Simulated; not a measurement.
# Al₂H (doublet): one geometry, many settings at scale of all distances = 1.119

Aim: run Al₂H (doublet) at one geometry under a spread of methods and options, and see what each costs and gives.

Method: the settings change from run to run; program: unnamed code, Gaussian basis.

19 further runs of the same task are left out: 1 for a known fault of the program, 1 for a mislabelled method, 14 that didn't finish, 3 set aside as unsound or not needed.

## Step 1: What is computed

The geometry derives from a PBE0/def2-TZVP stationary point (not a proven minimum). All distances are scaled together.

3 atoms, charge 0, spin multiplicity 2.

Atoms are counted from 1 here; the program's logs count them from 0.

Bond lengths: Al1–H3 1.812 Å.

As a file:

```xyz
3

Al    0.00000    0.00000    0.39453
Al    0.00000    0.00000   -2.60097
H     0.00000    0.00000    2.20644
```

## Step 2: HF/6-31G

The input, in.yaml:

```yaml
crystal:
  periodic: [false, false, false]
  atoms:
    - {symbol: Al, position_ang: [0.000000, 0.000000, 0.394525]}
    - {symbol: Al, position_ang: [0.000000, 0.000000, -2.600969]}
    - {symbol: H, position_ang: [0.000000, 0.000000, 2.206443]}
basis:
  gaussian: {orbitals: 6-31G}
magnetization: {spin_polarized: false, initial_magnetization: 1}
hamiltonian: {xc: hf}
accuracy: high
scf: {lower_state_search: off}
output: {forces: true, orbitals: {seedname: orbitals}}
```

Command:

```sh
$ dft run in.yaml --threads 1 --pin off --events-out ev --progress --plain --max-ram 2393MiB
```

The program printed:

```text
Functional definition: HF
  name "HF"
  cite "Fock, Z. Phys. 61, 126 (1930) doi:10.1007/BF01340294"
  parent pbe
  exchange = exact_x
  correlation = 0
these checks for a lower state are left out or cut short: stability, starts, cluster_reference, orbital_swaps, neighbouring_geometries, increment
569 factors; integrals over basis functions are off by at most 3.9e-9 eV
mean field evaluation 1: about -13177.5353 eV, gradient 7.0e0 eV
mean field evaluation 2: about -13177.5371 eV, gradient 7.0e0 eV
mean field evaluation 4: about -13178.0912 eV, gradient 7.3e-1 eV
mean field evaluation 8: about -13178.1003 eV, gradient 9.8e-3 eV
mean field -13178.10034481 eV, -484.2862552346 hartree, gradient 2.9e-8 eV, S^2 0.750000; 0 other end points of the search recorded, 0 dependent functions left out
the calculation of the forces begins
reference -13178.10034481 eV, -484.2862552346 hartree; 14, 13 occupied and 14, 15 virtual orbitals, 569 factors
Total energy: -13178.10034481 eV, -484.2862552346 hartree
Atom 0 at     0.000000     0.000000     0.394525 Å, force    -0.000000    -0.000000     1.093030 eV/Å
Atom 1 at     0.000000     0.000000    -2.600969 Å, force     0.000000     0.000000     0.281897 eV/Å
Atom 2 at     0.000000     0.000000     2.206443 Å, force    -0.000000     0.000000    -1.374928 eV/Å
Dipole moment:     0.000000    -0.000000    -0.034704 e Å
Checks for a lower state left out: stability, starts, cluster_reference, orbital_swaps, neighbouring_geometries, increment
```

It took 0.73 s on 1 thread of Intel Xeon Platinum 8488C, shared host.

## Step 3: MP2 on ROHF/6-31G

The input, in.yaml:

```yaml
crystal:
  periodic: [false, false, false]
  atoms:
    - {symbol: Al, position_ang: [0.000000, 0.000000, 0.394525]}
    - {symbol: Al, position_ang: [0.000000, 0.000000, -2.600969]}
    - {symbol: H, position_ang: [0.000000, 0.000000, 2.206443]}
basis:
  gaussian: {orbitals: 6-31G, fitting: {mean_field: def2-universal-jkfit}}
magnetization: {spin_polarized: false, initial_magnetization: 1}
correlation: {method: mp2, electrons: valence}
accuracy: high
```

Launched as before.

The program printed:

```text
Functional definition: HF
  name "HF"
  cite "Fock, Z. Phys. 61, 126 (1930) doi:10.1007/BF01340294"
  parent pbe
  exchange = exact_x
  correlation = 0
274 factors; integrals over basis functions are off by at most 1.1e-1 eV
mean field evaluation 1: about -13177.5377 eV, gradient 7.0e0 eV
mean field evaluation 2: about -13178.0428 eV, gradient 2.5e0 eV
mean field evaluation 4: about -13178.0989 eV, gradient 1.9e-1 eV
mean field evaluation 8: about -13177.9203 eV, gradient 3.1e0 eV
mean field evaluation 16: about -13178.0610 eV, gradient 6.1e-1 eV
mean field -13178.10049051 eV, -484.2862605888 hartree, gradient 9.8e-9 eV, S^2 0.750000; 6 other end points of the search recorded, 0 dependent functions left out
mean field evaluation 32: about -13177.5365 eV, gradient 5.1e0 eV
mean field evaluation 64: about -13178.1081 eV, gradient 1.7e-1 eV
10 core orbitals not correlated: weight in the atoms' cores, before any rotation towards them, 1.000 or more for the frozen orbitals, at most 0.000 for the correlated occupied ones
reference -13178.10049051 eV, -484.2862605888 hartree; 4, 3 occupied and 14, 15 virtual orbitals, 274 factors
second order -1.52306095 eV of doubles, -0.00567605 eV of singles
Total energy: -13179.62922751 eV, -484.3424406376 hartree
```

It took 0.88 s on 1 thread of Intel Xeon Platinum 8488C, shared host.

## Step 4: CCSD on ROHF/def2-SVPD

The input, in.yaml:

```yaml
crystal:
  periodic: [false, false, false]
  atoms:
    - {symbol: Al, position_ang: [0.000000, 0.000000, 0.394525]}
    - {symbol: Al, position_ang: [0.000000, 0.000000, -2.600969]}
    - {symbol: H, position_ang: [0.000000, 0.000000, 2.206443]}
basis:
  gaussian: {orbitals: def2-SVPD}
magnetization: {spin_polarized: false, initial_magnetization: 1}
correlation: {method: ccsd, electrons: valence}
scf: {omitted_lower_state_checks: [cluster_reference]}
```

Same command.

The program printed:

```text
Functional definition: HF
  name "HF"
  cite "Fock, Z. Phys. 61, 126 (1930) doi:10.1007/BF01340294"
  parent pbe
  exchange = exact_x
  correlation = 0
these checks for a lower state are left out or cut short: cluster_reference
503 factors; integrals over basis functions are off by at most 1.2e-3 eV
mean field evaluation 1: about -13174.1801 eV, gradient 7.7e0 eV
mean field evaluation 2: about -13174.1840 eV, gradient 7.7e0 eV
mean field evaluation 4: about -13174.8768 eV, gradient 9.8e-1 eV
mean field evaluation 8: about -13174.8897 eV, gradient 2.1e-1 eV
mean field evaluation 16: about -13174.8890 eV, gradient 1.8e-1 eV
mean field evaluation 32: about -13174.8514 eV, gradient 7.2e-1 eV
mean field -13174.89019356 eV, -484.1682843521 hartree, gradient 5.2e-6 eV, S^2 0.750000; 6 other end points of the search recorded, 0 dependent functions left out
10 core orbitals not correlated: weight in the atoms' cores, before any rotation towards them, 1.000 or more for the frozen orbitals, at most 0.000 for the correlated occupied ones
reference -13174.89019356 eV, -484.1682843521 hartree; 4, 3 occupied and 42, 43 virtual orbitals, 503 factors
second order -2.67302041 eV of doubles, -0.03140906 eV of singles
cycle   1  -3.30369083 eV  change   -6.0e-1 eV  update   8.8e-2
cycle   2  -3.58550094 eV  change   -2.8e-1 eV  update   3.8e-2
cycle   3  -3.60840235 eV  change   -2.3e-2 eV  update   1.2e-2
cycle   4  -3.61257121 eV  change   -4.2e-3 eV  update   5.0e-3
cycle   5  -3.61279985 eV  change   -2.3e-4 eV  update   2.5e-3
cycle   6  -3.61203451 eV  change    7.7e-4 eV  update   1.4e-3
cycle   7  -3.61189239 eV  change    1.4e-4 eV  update   9.0e-4
cycle   8  -3.61226390 eV  change   -3.7e-4 eV  update   4.1e-4
cycle   9  -3.61218846 eV  change    7.5e-5 eV  update   1.7e-4
cycle  10  -3.61213418 eV  change    5.4e-5 eV  update   6.6e-5
cycle  11  -3.61213858 eV  change   -4.4e-6 eV  update   2.5e-5
cycle  12  -3.61214460 eV  change   -6.0e-6 eV  update   8.3e-6
Total energy: -13178.50233816 eV, -484.3010282176 hartree
Checks for a lower state left out: cluster_reference
```

It took 2.1 s on 1 thread of Intel Xeon Platinum 8488C, shared host.

From the report: correlation -3.6121 eV; T1 0.026; largest double amplitude 0.07.

## Step 5: MRCISD+Q(relaxed)(3,9)/6-31G

The input, in.yaml:

```yaml
crystal:
  periodic: [false, false, false]
  atoms:
    - {symbol: Al, position_ang: [0.000000, 0.000000, 0.394525]}
    - {symbol: Al, position_ang: [0.000000, 0.000000, -2.600969]}
    - {symbol: H, position_ang: [0.000000, 0.000000, 2.206443]}
basis:
  gaussian: {orbitals: 6-31G}
magnetization: {spin_polarized: false, initial_magnetization: 1}
correlation: {method: fic_mrcisd_q_relaxed, electrons: outside_noble_gas, active_space: {window: {electrons: 3, orbitals: 9}}}
```

Same command.

The program printed:

```text
Functional definition: HF
  name "HF"
  cite "Fock, Z. Phys. 61, 126 (1930) doi:10.1007/BF01340294"
  parent pbe
  exchange = exact_x
  correlation = 0
308 factors; integrals over basis functions are off by at most 1.4e-4 eV
mean field evaluation 1: about -13177.5356 eV, gradient 7.0e0 eV
mean field evaluation 2: about -13177.5371 eV, gradient 7.0e0 eV
mean field evaluation 4: about -13178.0912 eV, gradient 7.3e-1 eV
mean field evaluation 8: about -13178.1003 eV, gradient 9.2e-3 eV
mean field evaluation 16: about -13178.1003 eV, gradient 3.0e-2 eV
mean field evaluation 32: about -13178.0891 eV, gradient 6.3e-1 eV
mean field -13178.10031676 eV, -484.2862542036 hartree, gradient 8.6e-7 eV, S^2 0.750000; 4 other end points of the search recorded, 0 dependent functions left out
reference -13178.10031676 eV, -484.2862542036 hartree; 14, 13 occupied and 14, 15 virtual orbitals, 308 factors
state -13178.96699562 eV, -484.3181040642 hartree
contracted CI cycle   1: correlation 0.00000000 eV, 0.0000000000 hartree, residual 6.12e0 eV
contracted CI cycle   2: correlation -1.34056598 eV, -0.0492648910 hartree, residual 1.54e0 eV
contracted CI cycle   3: correlation -1.45696394 eV, -0.0535424373 hartree, residual 5.75e-1 eV
contracted CI cycle   4: correlation -1.47081631 eV, -0.0540515025 hartree, residual 2.27e-1 eV
contracted CI cycle   5: correlation -1.47319195 eV, -0.0541388056 hartree, residual 1.14e-1 eV
contracted CI cycle   6: correlation -1.47381332 eV, -0.0541616407 hartree, residual 5.11e-2 eV
contracted CI cycle   7: correlation -1.47393859 eV, -0.0541662441 hartree, residual 2.22e-2 eV
contracted CI cycle   8: correlation -1.47395996 eV, -0.0541670293 hartree, residual 8.99e-3 eV
contracted CI cycle   9: correlation -1.47396386 eV, -0.0541671726 hartree, residual 4.28e-3 eV
contracted CI cycle  10: correlation -1.47396480 eV, -0.0541672072 hartree, residual 2.21e-3 eV
contracted CI cycle  11: correlation -1.47396510 eV, -0.0541672184 hartree, residual 1.20e-3 eV
state -13178.96699562 eV, -484.3181040642 hartree; corrected -13180.56476855 eV, -484.3768211367 hartree
state -13178.91302324 eV, -484.3161206161 hartree
contracted CI cycle   1: correlation 0.00000000 eV, 0.0000000000 hartree, residual 6.23e0 eV
contracted CI cycle   2: correlation -1.40147762 eV, -0.0515033527 hartree, residual 1.72e0 eV
contracted CI cycle   3: correlation -1.52241014 eV, -0.0559475407 hartree, residual 6.55e-1 eV
contracted CI cycle   4: correlation -1.53806865 eV, -0.0565229805 hartree, residual 2.67e-1 eV
contracted CI cycle   5: correlation -1.54104663 eV, -0.0566324192 hartree, residual 1.24e-1 eV
contracted CI cycle   6: correlation -1.54170659 eV, -0.0566566723 hartree, residual 5.71e-2 eV
contracted CI cycle   7: correlation -1.54187847 eV, -0.0566629885 hartree, residual 2.99e-2 eV
contracted CI cycle   8: correlation -1.54191970 eV, -0.0566645040 hartree, residual 1.35e-2 eV
contracted CI cycle   9: correlation -1.54192696 eV, -0.0566647706 hartree, residual 5.68e-3 eV
contracted CI cycle  10: correlation -1.54192838 eV, -0.0566648229 hartree, residual 2.76e-3 eV
contracted CI cycle  11: correlation -1.54192876 eV, -0.0566648366 hartree, residual 1.47e-3 eV
contracted CI cycle  12: correlation -1.54192886 eV, -0.0566648404 hartree, residual 6.55e-4 eV
state -13178.91302324 eV, -484.3161206161 hartree; corrected -13180.58152950 eV, -484.3774370903 hartree
state -13178.91302324 eV, -484.3161206161 hartree; corrected -13180.58152950 eV, -484.3774370903 hartree
the orbitals are reached from a further start. From the first start the search ends at -13178.96697034 eV, -484.3181031353 hartree
WARN: the results are in doubt because another end's mean lies 0.054 eV lower, and its corrected mean 0.017 eV higher
Total energy: -13180.58152950 eV, -484.3774370903 hartree
In doubt: another end's mean lies 0.054 eV lower, and its corrected mean 0.017 eV higher
```

Wall time 12 s (1 thread of Intel Xeon Platinum 8488C, shared host); peak memory 0.33 GiB.

From the report: 164 determinants; active occupations 1.90, 0.97, 0.05, 0.04, 0.03, 0.01, 0.00, 0.00, 0.00. The program marks this result as in doubt; its last lines say why.

## Step 6: BCCD(T) on UHF/6-31G

The input, in.yaml:

```yaml
crystal:
  periodic: [false, false, false]
  atoms:
    - {symbol: Al, position_ang: [0.000000, 0.000000, 0.394525]}
    - {symbol: Al, position_ang: [0.000000, 0.000000, -2.600969]}
    - {symbol: H, position_ang: [0.000000, 0.000000, 2.206443]}
basis:
  gaussian: {orbitals: 6-31G}
magnetization: {spin_polarized: true, initial_magnetization: 1}
hamiltonian: {pseudopotentials: {relativity: scalar}}
correlation: {method: bccd_t, electrons: outside_noble_gas}
accuracy: high
```

Launched as before.

The program printed:

```text
Functional definition: HF
  name "HF"
  cite "Fock, Z. Phys. 61, 126 (1930) doi:10.1007/BF01340294"
  parent pbe
  exchange = exact_x
  correlation = 0
569 factors; integrals over basis functions are off by at most 3.9e-9 eV
mean field evaluation 1: about -13199.1155 eV, gradient 5.1e0 eV
mean field evaluation 2: about -13199.1177 eV, gradient 5.1e0 eV
mean field evaluation 4: about -13199.6823 eV, gradient 5.5e-1 eV
mean field evaluation 8: about -13199.6959 eV, gradient 4.5e-2 eV
mean field evaluation 16: about -13199.6960 eV, gradient 1.2e-8 eV
mean field evaluation 32: about -13199.6960 eV, gradient 9.2e-4 eV
mean field evaluation 64: about -13199.1730 eV, gradient 2.3e0 eV
mean field evaluation 96: about -13199.6853 eV, gradient 1.6e-1 eV
mean field evaluation 128: about -13197.8681 eV, gradient 5.3e-1 eV
mean field evaluation 160: about -13197.9338 eV, gradient 9.9e-1 eV
mean field evaluation 192: about -13197.6515 eV, gradient 2.2e0 eV
mean field evaluation 224: about -13197.3634 eV, gradient 2.3e-3 eV
mean field evaluation 256: about -13197.2670 eV, gradient 3.5e-4 eV
mean field evaluation 288: about -13196.8078 eV, gradient 4.8e-2 eV
mean field evaluation 320: about -13196.4185 eV, gradient 2.4e0 eV
mean field evaluation 352: about -13198.1459 eV, gradient 1.4e0 eV
mean field evaluation 384: about -13197.8649 eV, gradient 4.2e-2 eV
mean field evaluation 416: about -13198.1273 eV, gradient 7.8e-2 eV
mean field -13199.69604643 eV, -485.0798826311 hartree, gradient 1.2e-8 eV, S^2 0.752999; 18 other end points of the search recorded, 0 dependent functions left out
determinant -13199.69604643 eV, -485.0798826311 hartree, with singles and doubles -13202.03421557 eV, -485.1658087622 hartree
determinant -13198.19174114 eV, -485.0246004310 hartree, with singles and doubles -13200.53241689 eV, -485.1106186783 hartree
determinant -13198.13736731 eV, -485.0226022298 hartree, with singles and doubles -13200.29756274 eV, -485.1019879475 hartree
determinant -13197.96257375 eV, -485.0161786849 hartree, with singles and doubles -13200.26582196 eV, -485.1008214955 hartree
determinant -13197.94602726 eV, -485.0155706127 hartree, with singles and doubles -13199.94256593 eV, -485.0889420555 hartree
determinant -13197.90182542 eV, -485.0139462249 hartree, with singles and doubles -13200.45818364 eV, -485.1078906568 hartree
determinant -13197.86508402 eV, -485.0125960035 hartree, with singles and doubles -13200.37742306 eV, -485.1049227604 hartree
determinant -13197.36344784 eV, -484.9941612137 hartree, with singles and doubles -13200.07641291 eV, -485.0938608414 hartree
determinant -13197.26704108 eV, -484.9906183307 hartree, with singles and doubles -13199.17027918 eV, -485.0605610408 hartree
determinant -13196.80811514 eV, -484.9737531136 hartree, with singles and doubles -13198.84433317 eV, -485.0485827461 hartree
10 core orbitals not correlated: weight in the atoms' cores, before any rotation towards them, 1.000 or more for the frozen orbitals, at most 0.000 for the correlated occupied ones
reference -13199.69604643 eV, -485.0798826311 hartree; 4, 3 occupied and 14, 15 virtual orbitals, 569 factors
second order -1.51817295 eV of doubles, -0.00000000 eV of singles
cycle   1  -2.33831145 eV  change   -1.4e-4 eV  update   1.6e-2
cycle   2  -2.33281617 eV  change    5.5e-3 eV  update   5.9e-3
cycle   3  -2.32784135 eV  change    5.0e-3 eV  update   4.2e-3
cycle   4  -2.32660479 eV  change    1.2e-3 eV  update   2.5e-3
cycle   5  -2.32681483 eV  change   -2.1e-4 eV  update   1.4e-3
cycle   6  -2.32690413 eV  change   -8.9e-5 eV  update   4.1e-4
cycle   7  -2.32698507 eV  change   -8.1e-5 eV  update   1.2e-4
cycle   8  -2.32701865 eV  change   -3.4e-5 eV  update   5.1e-5
cycle   9  -2.32702065 eV  change   -2.0e-6 eV  update   2.2e-5
cycle  10  -2.32701939 eV  change    1.3e-6 eV  update   9.7e-6
cycle  11  -2.32701938 eV  change    1.2e-8 eV  update   3.3e-6
cycle  12  -2.32701930 eV  change    8.3e-8 eV  update   1.4e-6
cycle  13  -2.32701917 eV  change    1.3e-7 eV  update   6.2e-7
cycle  14  -2.32701906 eV  change    1.1e-7 eV  update   3.4e-7
cycle  15  -2.32701904 eV  change    1.7e-8 eV  update   1.6e-7
cycle  16  -2.32701904 eV  change    4.7e-9 eV  update   1.0e-7
cycle  17  -2.32701910 eV  change   -5.9e-8 eV  update   6.3e-8
cycle  18  -2.32701912 eV  change   -2.3e-8 eV  update   3.9e-8
cycle  19  -2.32701900 eV  change    1.2e-7 eV  update   1.4e-7
cycle  20  -2.32701903 eV  change   -2.8e-8 eV  update   8.2e-8
cycle  21  -2.32701904 eV  change   -7.8e-9 eV  update   5.0e-8
cycle  22  -2.32701904 eV  change   -3.6e-9 eV  update   3.3e-8
cycle  23  -2.32701904 eV  change    1.3e-9 eV  update   1.7e-8
cycle  24  -2.32701904 eV  change   4.2e-10 eV  update   8.6e-9
cycle  25  -2.32701904 eV  change   7.4e-11 eV  update   3.4e-9
cycle  26  -2.32701904 eV  change  -3.9e-10 eV  update   1.3e-9
cycle  27  -2.32701904 eV  change  -1.7e-10 eV  update  5.2e-10
perturbative correction -0.06833456 eV, -0.0025112487 hartree
Total energy: -13202.09140003 eV, -485.1679102522 hartree
Relativity: scalar
```

Run time: 4.2 s. Hardware: 1 thread of Intel Xeon Platinum 8488C, shared host.

From the report: ⟨S²⟩ of the determinant 0.753 (pure doublet: 0.75); correlation -2.3954 eV; largest double amplitude 0.10.

## Step 7: CASCI(7,7)/6-31G

The input, in.yaml:

```yaml
crystal:
  periodic: [false, false, false]
  atoms:
    - {symbol: Al, position_ang: [0.000000, 0.000000, 0.394525]}
    - {symbol: Al, position_ang: [0.000000, 0.000000, -2.600969]}
    - {symbol: H, position_ang: [0.000000, 0.000000, 2.206443]}
basis:
  gaussian: {orbitals: 6-31G}
magnetization: {spin_polarized: false, initial_magnetization: 1}
correlation: {active_space: {window: {electrons: 7, orbitals: 7}, fixed_orbitals: true, states: [{multiplicity: 2, weights: [1, 0.5, 1, 0.5]}]}}
accuracy: high
```

Launched as before.

The program printed:

```text
Functional definition: HF
  name "HF"
  cite "Fock, Z. Phys. 61, 126 (1930) doi:10.1007/BF01340294"
  parent pbe
  exchange = exact_x
  correlation = 0
569 factors; integrals over basis functions are off by at most 3.9e-9 eV
mean field evaluation 1: about -13177.5353 eV, gradient 7.0e0 eV
mean field evaluation 2: about -13177.5371 eV, gradient 7.0e0 eV
mean field evaluation 4: about -13178.0912 eV, gradient 7.3e-1 eV
mean field evaluation 8: about -13178.1003 eV, gradient 9.8e-3 eV
mean field evaluation 16: about -13178.0976 eV, gradient 2.3e-1 eV
mean field evaluation 32: about -13177.0980 eV, gradient 4.9e0 eV
mean field -13178.10034481 eV, -484.2862552346 hartree, gradient 2.9e-8 eV, S^2 0.750000; 6 other end points of the search recorded, 0 dependent functions left out
reference -13178.10034481 eV, -484.2862552346 hartree; 14, 13 occupied and 14, 15 virtual orbitals, 569 factors
state -13178.53441531 eV, -484.3022070312 hartree
state -13178.49155074 eV, -484.3006317872 hartree
state -13176.63067707 eV, -484.2322459413 hartree
state -13176.60383256 eV, -484.2312594239 hartree
Total energy: -13177.57092801 eV, -484.2667995260 hartree
```

Run time: 0.6 s. Hardware: 1 thread of Intel Xeon Platinum 8488C, shared host.

From the report: 304 determinants; active occupations (of the averaged states) 2.00, 1.98, 1.95, 0.36, 0.35, 0.19, 0.18.

## Step 8: CASCI(1,8)/6-31G

The input, in.yaml:

```yaml
crystal:
  periodic: [false, false, false]
  atoms:
    - {symbol: Al, position_ang: [0.000000, 0.000000, 0.394525]}
    - {symbol: Al, position_ang: [0.000000, 0.000000, -2.600969]}
    - {symbol: H, position_ang: [0.000000, 0.000000, 2.206443]}
basis:
  gaussian: {orbitals: 6-31G}
magnetization: {spin_polarized: false, initial_magnetization: 1}
correlation: {active_space: {window: {electrons: 1, orbitals: 8}, fixed_orbitals: true, states: [{multiplicity: 2, weights: [1, 1, 1]}], root: 1}}
scf: {lower_state_search: light}
```

Same command.

The program printed:

```text
Functional definition: HF
  name "HF"
  cite "Fock, Z. Phys. 61, 126 (1930) doi:10.1007/BF01340294"
  parent pbe
  exchange = exact_x
  correlation = 0
542 factors; integrals over basis functions are off by at most 9.7e-8 eV
mean field evaluation 1: about -13177.5355 eV, gradient 7.0e0 eV
mean field evaluation 2: about -13177.5371 eV, gradient 7.0e0 eV
mean field evaluation 4: about -13178.0912 eV, gradient 7.3e-1 eV
mean field evaluation 8: about -13178.1003 eV, gradient 9.5e-3 eV
mean field evaluation 16: about -13178.1003 eV, gradient 3.0e-2 eV
mean field evaluation 32: about -13178.0892 eV, gradient 6.3e-1 eV
mean field -13178.10034479 eV, -484.2862552339 hartree, gradient 1.6e-6 eV, S^2 0.750000; 4 other end points of the search recorded, 0 dependent functions left out
reference -13178.10034479 eV, -484.2862552339 hartree; 14, 13 occupied and 14, 15 virtual orbitals, 542 factors
state -13178.10034479 eV, -484.2862552339 hartree
state -13178.01245272 eV, -484.2830252599 hartree
state -13176.30865451 eV, -484.2204118305 hartree
Total energy: -13178.01245272 eV, -484.2830252599 hartree
```

Run time: 0.48 s. Hardware: 1 thread of Intel Xeon Platinum 8488C, shared host.

From the report: 2 determinants; active occupations (of the averaged states) 0.33, 0.33, 0.33, 0.00, 0.00, 0.00, 0.00, 0.00.

[end of part 1 of 2]
